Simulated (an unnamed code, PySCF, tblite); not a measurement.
**Ladder of methods for the bulk modulus of zinc-blende BP**

Reference value: 176 GPa (measured, 0 K, zero-point effect removed, sources range from 168 to 176; as tabulated in Goldzak et al. (2022), arXiv:2208.04865).

```csv
level (code),value (GPa),cell (Å³/atom),error (%)
IPEA1-xTB (tblite),231,11.58,+31
LDA (unnamed code),176,11.32,0.0
PBE (unnamed code),162,11.76,-8.0
PBE-D4 (unnamed code),171,11.42,-2.8
Hartree–Fock (PySCF),174 ± 5,11.98,-1.1
```

Leaving aside IPEA1-xTB, which can be fitted to such values or carry a doubt: Nearest, and too close to rank with a margin of 4.8 % (twice that across the reference) picked here for doubts on the reference and the settings: LDA (0.0 %), Hartree–Fock (-1.1 %), PBE-D4 (-2.8 %). Farthest off: PBE (-8.0 %). Within 15 %: LDA, PBE, PBE-D4, Hartree–Fock. Of the first-principles levels, DFT without exact exchange (LDA, PBE, PBE-D4) would do here.

A ± on a computed value is a rough bar: the spread of its extrapolation, a floor set from checks against published values, or a statistical error. IPEA1-xTB: this parameter set was refitted to ionisation energies, not structures. IPEA1-xTB: the run uses a supercell at the zone centre in place of a k mesh. Each level is taken at its own relaxed cell. The unnamed code's density-functional and Hartree–Fock values are scalar-relativistic unless marked +SOC, with PAW data made under PBE.

Differences are worked out from the printed values.

The unnamed code is a program for electronic structure.
